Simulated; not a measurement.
Results of PBEsol (PAW) for chalcopyrite AgAlSe2.

Numerical settings: plane-wave cutoff 520 eV, 8×8×8 k mesh, Fermi–Dirac smearing 0.01 eV, no spin polarisation, scalar-relativistic PAW data made under PBE.

Response to compression and expansion:

Shape and atoms are relaxed at each volume.

```json
[
 {"V (Å³/atom)": "23.086", "P (GPa)": "2.78", "direct gap at Γ (eV)": "1.205", "c (Å)": "10.833", "a (Å)": "5.839"},
 {"V (Å³/atom)": "23.567", "P (GPa)": "1.31", "direct gap at Γ (eV)": "1.139", "c (Å)": "10.944", "a (Å)": "5.870"},
 {"V (Å³/atom)": "24.048", "P (GPa)": "0.00", "direct gap at Γ (eV)": "1.075", "c (Å)": "11.029", "a (Å)": "5.907"},
 {"V (Å³/atom)": "24.529", "P (GPa)": "-1.17", "direct gap at Γ (eV)": "1.015", "c (Å)": "11.115", "a (Å)": "5.942"},
 {"V (Å³/atom)": "25.010", "P (GPa)": "-2.21", "direct gap at Γ (eV)": "0.959", "c (Å)": "11.198", "a (Å)": "5.978"}
]
```

A straight line through the gaps at Γ against ln V gives a volume deformation potential dE_g(Γ)/d ln V of -3.1 eV: the gap at Γ widens under compression.

Measured, for comparison: band gap 2.55 eV (temperature not stated, not corrected to a static lattice, direct or pseudo-direct at Γ; as tabulated in Ghosh et al. (2024), arXiv:2401.16805).

Spin–orbit coupling is not included.
